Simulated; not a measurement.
In r²SCAN (plane waves, PAW), Ru in the hcp (Mg type) structure (P6_3/mmc) relaxes to a = 2.705 Å, c = 4.266 Å. Ru has 12 nearest neighbours from 2.64 Å (anticuboctahedral).

Electronic character: metallic (no gap). Gap from r²SCAN with spin–orbit coupling: none (metallic).

The bulk modulus is 338 GPa. The relaxed-ion elastic constants in GPa are C11 = 608, C12 = 199, C13 = 186, C33 = 688, C44 = 197. The elastic constants imply a Debye temperature near 567 K.

Measured, for comparison: V (Å³/atom) 13.45 [static lattice; 0 K; as given in K. Lejaeghere, V. Van Speybroeck, G. Van Oost et al., Critical reviews in solid state and materials sciences (2013), arXiv:1204.2733] against 13.51; B₀ (GPa) 318 [static lattice; 0 K; as given in Vázquez-Parga, Fernández-Martínez, Viñes, J. Chem. Theory Comput. (2023), doi:10.1021/acs.jctc.3c00612] against 338; C11 (GPa) 563 [temperature not stated; as given in Michael J. Mehl, Dimitrios A. Papaconstantopoulos, Physical review. B, Condensed matter (1996), arXiv:mtrl-th/9602003] against 608. The calculation is for a static lattice.

Symmetry was held in the r²SCAN relaxation. The run is not spin-polarised. As this level gives no gap, shear constants depend on the k-mesh and smearing (Fermi–Dirac, 0.1 eV here). Axis ratios of metals converge slowly with the k-mesh, so a and c are less sure than the volume. Scalar-relativistic: spin–orbit coupling is off unless named, which matters more the heavier the elements.

Potentials: the earlier of the program's two PAW sets. The files were generated under PBE; for other functionals the program regenerates the frozen cores, and for LDA and PBEsol the local potential too.
